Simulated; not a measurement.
Ladder of methods for the band gap of ZrS3 (P2₁/m, No. 11; structure not from a measured cell)

Reference value: 1.91 eV (measured, temperature not stated, the source names no phase, no zero-point or thermal correction, measured, cited, sources range from 1.91 to 2.00; as tabulated in Island et al. (2017), arXiv:1702.01865).

```json
[
 {"level (code)": "LDA", "value (eV)": "0.88", "difference (eV)": "-1.03"},
 {"level (code)": "PBEsol", "value (eV)": "0.92", "difference (eV)": "-0.99"},
 {"level (code)": "PBEsol+SOC", "value (eV)": "0.92 (indirect)", "difference (eV)": "-0.99"},
 {"level (code)": "r²SCAN", "value (eV)": "1.37", "difference (eV)": "-0.54"},
 {"level (code)": "r²SCAN+SOC", "value (eV)": "1.37 (indirect)", "difference (eV)": "-0.54"}
]
```

Nearest, and alike: r²SCAN (-0.54 eV), r²SCAN+SOC (-0.54 eV). Farthest off: LDA (-1.03 eV), PBEsol (-0.99 eV), PBEsol+SOC (-0.99 eV). No level tried lands within 0.3 eV. All 5 levels lie below the reference.

Semilocal Kohn–Sham gaps run low as a rule, and all computed values are for a static lattice, while measured ones hold electron–phonon shifts unless said otherwise. Spin–orbit coupling is included only where a level's name says +SOC; with heavier elements it mostly lowers gaps and can invert bands.  Values are at the PBEsol cell. Cutoffs differ between the levels. The program's density-functional and Hartree–Fock values are scalar-relativistic unless marked +SOC, with PAW data made under PBE.

Differences are worked out from the printed values.

The program is a code for electronic structure.
